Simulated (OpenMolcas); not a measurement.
**H2S (hydrogen sulfide), step by step**

Aim: a series of 9 runs (HF/pcseg-0, CASSCF(8,6)/pcseg-0, CASPT2(8,6)/pcseg-0, CASPT2[IPEA 0](8,6)/pcseg-0, SC-NEVPT2(8,6)/pcseg-0, PC-NEVPT2(8,6)/pcseg-0, MC-PDFT[tPBE](8,6)/pcseg-0, MRCI(8,6)/pcseg-0, and more) of H2S (hydrogen sulfide). 

The results are computed with OpenMolcas 26.06.

**Experimental background.**

For the gas, Raman spectroscopy puts the symmetric stretch ν₁ at 2602 cm⁻¹ at room temperature, in a natural fluid inclusion that also holds CH₄, CO₂ and N₂ [3]. Infrared absorption of H₂S diluted in SF₆ has its characteristic peak at 2625 cm⁻¹ [2]. The first is assigned to ν₁ but lies roughly 10 cm⁻¹ below the value of the isolated molecule, as expected for a dense gas mixture. The second is a maximum within the rotational structure, not a band origin, and does not separate the symmetric from the antisymmetric stretch.

In ice at 10 K, H₂S formed from SO₂ and H atoms absorbs at 2559 cm⁻¹ [1]. A small band at 1860 cm⁻¹ in the deuterium experiment is assigned to the D–S stretch of solid D₂S [1]. Both belong to molecules with neighbours, which lower the stretching frequency, so the gas values suit a free-molecule calculation better. Harmonic S–H frequencies should be expected roughly 4% above the measured fundamentals.

Photofragment excitation of jet-cooled H₂S in argon gives a single rovibronic line, 0₀₀–1₁₀ (upper–lower), at 71877.7 cm⁻¹, and a feature dominated by 1₁₀–0₀₀ at 71916.5 cm⁻¹ [4]. The rotationless band origin lies between them. These lines test energy differences between specific levels, not a vertical excitation energy.

Sources

[1] "Chemical pathways of SO2 with hydrogen atoms on interstellar ice analogues" (2024, arXiv:2411.09129)
[2] "Electrochemical and Infrared Absorption Spectroscopy Detection of SF6 Decomposition Products" (2017, doi:10.3390/s17112627)
[3] "Phase transitions in natural C-O-H-N-S fluid inclusions - implications for gas mixtures and the behavior of solid H2S at low temperatures" (2021, doi:10.1038/s41467-021-27269-6)
[4] "Rotational and nuclear-spin level dependent photodissociation dynamics of H2S" (2021, doi:10.1038/s41467-021-24782-6)

The runs below aren't set against these values.

**1. The system as given**

H2S: 3 atoms, total charge 0, spin state singlet. As SMILES, `S`. The S1–H2 distance was set to 2.682 Å, away from the relaxed value. At this shape a bond of the SMILES string is far longer than usual.

Bond lengths: S1–H3 1.341 Å.

**2. The energy at HF/pcseg-0 (run 1)**

step1.inp

```
* H2S Hartree-Fock

&GATEWAY
  BasLib=$CurrDir
  Coord
  3
  bohr
  S      1.68773141    -2.94594508     0.61492066
  H      0.18500419     1.88537975     0.30689152
  H     -0.36999137    -3.77081053    -0.61377927
  Basis=pcseg-0
  Group=NoSym

&SEWARD

&SCF
  PrOrbitals=1 1
```

The basis set pcseg-0 is read from a file made from the Basis Set Exchange's data (not shown).

On the command line:

```console
$ export MOLCAS_MEM=1860
$ pymolcas step1.inp > step1.log
```

Log:

```text
--- Start Module: gateway ---
[...]
--- Stop Module: gateway /rc=_RC_ALL_IS_WELL_ ---
--- Start Module: seward ---
[...]
      Basis functions           17
--- Stop Module: seward /rc=_RC_ALL_IS_WELL_ ---
--- Start Module: scf ---
[...]
       Convergence after  10 Iterations
[...]
::    Total SCF energy                               -397.9876191151
[...]
      Total spin, S                                     0.0000000000
[...]
      Total electronic charge=   18.000000
      Total            charge=   -0.000000
[...]
      Dipole Moment (debye):
      Origin of the operator (angstrom)=    0.8372   -1.4961    0.3013
                   X= -1.4205E+00               Y= -1.2625E-01               Z= -8.0016E-01           Total=  1.6353E+00
      Quadrupole Moment (debye*angstrom):
[...]
--- Stop Module: scf /rc=_RC_ALL_IS_WELL_ ---
[...]
```

Run time: 1.7 s. Hardware: 1 thread of Arm Neoverse V1, shared host; peak memory 0.37 GiB.

**3. The energy at CASSCF(8,6)/pcseg-0 (run 2)**

step2.input

```
&GATEWAY
  BasLib=$CurrDir
  Coord
  3
  bohr
  S      1.68773141    -2.94594508     0.61492066
  H      0.18500419     1.88537975     0.30689152
  H     -0.36999137    -3.77081053    -0.61377927
  Basis=pcseg-0
  Group=NoSym

&SEWARD

&RASSCF
  FileOrb=$CurrDir/step1.ScfOrb
  Spin=1
  Nactel=8 0 0
  Inactive=5
  Ras2=6
  OrbListing=Nothing
```

The basis set pcseg-0 is read from a file made from the Basis Set Exchange's data (not shown).

On the command line:

```console
$ export MOLCAS_MEM=1860
$ pymolcas step2.input > step2.log
```

Log:

```text
--- Start Module: gateway ---
[...]
--- Stop Module: gateway /rc=_RC_ALL_IS_WELL_ ---
--- Start Module: seward ---
[...]
      Basis functions           17
--- Stop Module: seward /rc=_RC_ALL_IS_WELL_ ---
--- Start Module: rasscf ---
[...]
      Number of active orbitals                  6
[...]
      Spin quantum number                      0.0
[...]
      Active orbitals                            6
[...]
      Number of CSFs                           105
[...]
      Number of root(s) required                 1
[...]
      Convergence after  9 iterations
[...]
      printout of CI-coefficients larger than  0.05 for root  1
      energy=    -398.102376
      conf/sym  111111     Coeff  Weight
             1  222200  -0.85826 0.73660
             3  222020   0.49710 0.24711
            52  202202   0.10159 0.01032
            54  202022  -0.05958 0.00355
      Natural orbitals and occupation numbers for root  1
      sym 1:   1.998375   1.971158   1.999486   1.496808   0.503798   0.030376
      ************************************************************************************************************************
      *                                                    Final results                                                     *
[...]
::    RASSCF root number  1 Total energy:   -398.10237555
[...]
      Total electronic charge=   18.000000
      Total            charge=   -0.000000
[...]
      Dipole Moment (debye):
      Origin of the operator (angstrom)=    0.8372   -1.4961    0.3013
                   X= -1.2101E+00               Y= -4.6510E-01               Z= -7.2038E-01           Total=  1.4831E+00
      Quadrupole Moment (debye*angstrom):
[...]
--- Stop Module: rasscf /rc=_RC_ALL_IS_WELL_ ---
[...]
```

Run time: 1.8 s. Hardware: 1 thread of Arm Neoverse V1, shared host; peak memory 0.37 GiB.

Run 3 isn't shown in full; the table further down has it.

**4. A single-point energy at CASPT2[IPEA 0](8,6)/pcseg-0 (run 4)**

step4.inp

```
&GATEWAY
 BASLIB=$CurrDir
 COORD
 3
 bohr
 S      1.68773141    -2.94594508     0.61492066
 H      0.18500419     1.88537975     0.30689152
 H     -0.36999137    -3.77081053    -0.61377927
 BASIS=pcseg-0
 GROUP=NoSym

&SEWARD

&RASSCF
 FILEORB=$CurrDir/step2.RasOrb
 SPIN=1
 NACTEL=8 0 0
 INACTIVE=5
 RAS2=6
 ORBLISTING=Nothing

&CASPT2
 IPEA=0
 IMAGINARY=0.1
 FROZEN=5
```

The basis set pcseg-0 is read from a file made from the Basis Set Exchange's data (not shown).

On the command line:

```console
$ export MOLCAS_MEM=1860
$ pymolcas step4.inp > step4.log
```

Log:

```text
--- Start Module: gateway ---
[...]
--- Stop Module: gateway /rc=_RC_ALL_IS_WELL_ ---
[...]
      Basis functions           17
[...]
--- Start Module: rasscf ---
[...]
      Number of active orbitals                  6
[...]
      Spin quantum number                      0.0
[...]
      Active orbitals                            6
[...]
      Number of CSFs                           105
[...]
      Number of root(s) required                 1
[...]
      Convergence after  4 iterations
[...]
      printout of CI-coefficients larger than  0.05 for root  1
      energy=    -398.102376
      conf/sym  111111     Coeff  Weight
             1  222200  -0.85826 0.73660
             3  222020   0.49710 0.24711
            52  202202   0.10159 0.01032
            54  202022  -0.05958 0.00355
      Natural orbitals and occupation numbers for root  1
      sym 1:   1.998375   1.971158   1.999486   1.496809   0.503798   0.030376
      ************************************************************************************************************************
      *                                                    Final results                                                     *
[...]
::    RASSCF root number  1 Total energy:   -398.10237555
[...]
      Total electronic charge=   18.000000
      Total            charge=   -0.000000
[...]
      Dipole Moment (debye):
      Origin of the operator (angstrom)=    0.8372   -1.4961    0.3013
                   X= -1.2101E+00               Y= -4.6510E-01               Z= -7.2039E-01           Total=  1.4831E+00
      Quadrupole Moment (debye*angstrom):
[...]
--- Stop Module: rasscf /rc=_RC_ALL_IS_WELL_ ---
--- Start Module: caspt2 ---
[...]
 ###    WARNING: User changed nr of frozen orbitals.                         ###
 ###############################################################################
[...]
      E2 (Variational):          -0.0276152032
      Total energy:            -398.1299907489
[...]
      Reference weight:           0.98959
[...]
::    CASPT2 Root  1     Total energy:   -398.12999075
[...]
--- Stop Module: caspt2 /rc=_RC_ALL_IS_WELL_ ---
[...]
```

Wall time 1.8 s (1 thread of Arm Neoverse V1, shared host); peak memory 0.37 GiB.

Runs 5 to 8 aren't shown in full; the table further down has their settings and results.

**5. The energy at MRACPF(8,6)/pcseg-0 (run 9)**

step9.input

```
&GATEWAY
  BASLIB=$CurrDir
  COORD
  3
  bohr
  S      1.68773141    -2.94594508     0.61492066
  H      0.18500419     1.88537975     0.30689152
  H     -0.36999137    -3.77081053    -0.61377927
  BASIS=pcseg-0
  GROUP=NoSym

&SEWARD

&RASSCF
  FILEORB=$CurrDir/step2.RasOrb
  SPIN=1
  NACTEL=8 0 0
  INACTIVE=5
  RAS2=6
  ORBLISTING=Nothing

&MOTRA
  LUMORB
  FROZEN=5

&GUGA
  ELECTRONS=8
  SPIN=1
  INACTIVE=0
  ACTIVE=6
  CIALL=1

&MRCI
  ACPF
```

The basis set pcseg-0 is read from a file made from the Basis Set Exchange's data (not shown).

On the command line:

```console
$ export MOLCAS_MEM=1860
$ pymolcas step9.input > step9.log
```

Log:

```text
--- Start Module: gateway ---
[...]
--- Stop Module: gateway /rc=_RC_ALL_IS_WELL_ ---
[...]
      Basis functions           17
[...]
      Number of active orbitals                  6
[...]
      Spin quantum number                      0.0
[...]
      Active orbitals                            6
[...]
      Number of CSFs                           105
[...]
      Number of root(s) required                 1
[...]
      Convergence after  4 iterations
[...]
      printout of CI-coefficients larger than  0.05 for root  1
      energy=    -398.102376
      conf/sym  111111     Coeff  Weight
             1  222200  -0.85826 0.73660
             3  222020   0.49710 0.24711
            52  202202   0.10159 0.01032
            54  202022  -0.05958 0.00355
      Natural orbitals and occupation numbers for root  1
      sym 1:   1.998375   1.971158   1.999486   1.496809   0.503798   0.030376
      ************************************************************************************************************************
      *                                                    Final results                                                     *
[...]
::    RASSCF root number  1 Total energy:   -398.10237555
[...]
      Dipole Moment (debye):
      Origin of the operator (angstrom)=    0.8372   -1.4961    0.3013
                   X= -1.2101E+00               Y= -4.6510E-01               Z= -7.2039E-01           Total=  1.4831E+00
      Quadrupole Moment (debye*angstrom):
[...]
      *** WARNING: Default frozen orbitals is overwritten by user input.
      *** Default values:   5
[...]
--- Start Module: guga ---
[...]
--- Stop Module: guga /rc=_RC_ALL_IS_WELL_ ---
--- Start Module: mrci ---
[...]
       USE THE DEFAULT ACPF G-VALUE GFAC=  0.25000000000000000
[...]
    MR ACPF CALCULATION.
[...]
            REFERENCE CI ENERGY:  -398.10237555
[...]
        ACPF CORRELATION ENERGY:    -0.03226869
                    ACPF ENERGY:  -398.13464424
[...]
      Total electronic charge=   18.000000
      Total            charge=    0.000000
[...]
  ACPF State   1     Total energy:   -398.13464424
[...]
--- Stop Module: mrci /rc=_RC_ALL_IS_WELL_ ---
[...]
```

Wall time 2.1 s (1 thread of Arm Neoverse V1, shared host); peak memory 0.37 GiB.

**6. Overview of the runs**

```
run                        level   active rule  inactive  energy (Eh)  dipole moment (D) of the reference  wall time
  1                   HF/pcseg-0             –         –  -397.987619                                1.64      1.7 s
  2          CASSCF(8,6)/pcseg-0  full valence         5  -398.102376                                1.48      1.8 s
  3          CASPT2(8,6)/pcseg-0  full valence         5  -398.129546                                1.48      1.8 s
  4  CASPT2[IPEA 0](8,6)/pcseg-0  full valence         5  -398.129991                                1.48      1.8 s
  5       SC-NEVPT2(8,6)/pcseg-0  full valence         5  -398.126619                                1.48      1.9 s
  6       PC-NEVPT2(8,6)/pcseg-0  full valence         5  -398.126926                                1.48      1.8 s
  7   MC-PDFT[tPBE](8,6)/pcseg-0  full valence         5  -398.592548                                1.48        2 s
  8            MRCI(8,6)/pcseg-0  full valence         5  -398.134302                                1.48      2.1 s
  9          MRACPF(8,6)/pcseg-0  full valence         5  -398.134644                                1.48      2.1 s
```

**7. Results**

| quantity | value |
| --- | --- |
| run 9, MRACPF(8,6)/pcseg-0: total energy | -398.13464 Eh |
| run 9, MRACPF(8,6)/pcseg-0: dipole moment (CASSCF density) | 1.48 D |

In words: Below the HF energy at the same shape and in the same basis (pcseg-0): CASSCF(8,6) -114.8 mEh; CASPT2(8,6) -141.9 mEh; CASPT2[IPEA 0](8,6) -142.4 mEh; SC-NEVPT2(8,6) -139.0 mEh; PC-NEVPT2(8,6) -139.3 mEh; MRCI(8,6) -146.7 mEh. Active-space methods hold only the correlation inside their space unless a perturbation or CI step follows. In run 1 a closed-shell determinant meets a far-stretched bond, which it describes badly. All runs together took 17 s, the longest 2.1 s.
